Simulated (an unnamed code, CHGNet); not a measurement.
For zinc-blende ZnTe, the machine-learned potential CHGNet 0.3.0 (trained on PBE and PBE+U data) gives:

```
Quantity                                Result
------------------------------  --------------
equilibrium lattice constant a         6.192 Å
elastic constant C11                  63.6 GPa
elastic constant C44                  8.74 GPa
polycrystal shear modulus             6.29 GPa
enthalpy of formation           -0.634 eV/atom
```

Question: What does PBE0 (unnamed code, PAW) give for the same quantities?

Answer: 
- lattice constant a: 6.139 Å (drops by 0.9 %)
- elastic constant C11: 70.0 GPa (rises by 10 %)
- elastic constant C44: 32.4 GPa (rises by 270 %)
- Voigt–Reuss–Hill shear modulus: 24.5 GPa (increases by 290 %)
- formation enthalpy: -0.627 eV/atom (moves by +0.007 eV/atom)

For comparison: lattice constant a 6.104 Å (measured, room temperature, not corrected to a static lattice, our sources range from 6.089 to 6.104; as tabulated in Albrecht et al. (1997), arXiv:cond-mat/9706128); elastic constant C11 71.1 GPa (measured, temperature not stated, not corrected to a static lattice; as tabulated in Oses et al. (2018), arXiv:1811.08464); elastic constant C44 31.3 GPa (measured, temperature not stated, not corrected to a static lattice; as tabulated in Oses et al. (2018), arXiv:1811.08464); formation enthalpy -0.61 eV/atom (measured, 298 K, no zero-point or thermal correction; as tabulated in Zhang et al. (2018), doi:10.1038/s41524-018-0065-z).

Changes are worked out from the printed values.

Unless a cell is named, each level is at its own relaxed cell (CHGNet 0.3.0 29.67, PBE0 28.92 Å³/atom).

Levels without +SOC leave out spin–orbit coupling, which shifts energies and cells of such heavy elements.

Caveats: the energies of CHGNet 0.3.0 can hold anion corrections fitted to measured formation enthalpies (CHGNet 0.3.0). The unnamed code's density-functional and Hartree–Fock values are scalar-relativistic unless marked +SOC, with PAW data made under PBE.
